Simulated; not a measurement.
For 2H MoSe₂, PBEsol (PAW) gives:

| Item | Value |
|---|---|
| lattice parameter a | 3.269 Å |
| lattice parameter c | 13.121 Å |

Q: What does PBE0-D4 (PAW) give for the same quantities?

A: 
- lattice constant a: 3.246 Å (shrinks by 0.7 %)
- lattice parameter c: 12.760 Å (drops by 2.8 %)

For comparison: lattice constant a 3.289 Å (measured, 300 K, no zero-point or thermal correction; as tabulated in arXiv:1605.07067); lattice parameter c 12.927 Å (measured, 300 K, no zero-point or thermal correction; as tabulated in arXiv:1605.07067).

Changes are worked out from the printed values.

Unless a cell is named, each level is at its own relaxed cell (PBEsol 20.24, PBE0-D4 19.40 Å³/atom).

The crystal itself was run without spin with PBEsol; a magnetic state was not tried in these runs.

Caveats: the cell comes from a level without a dispersion term, which matters for the spacing of layers, chains or molecules (PBEsol). The program's density-functional and Hartree–Fock values are scalar-relativistic unless marked +SOC, with PAW data made under PBE.
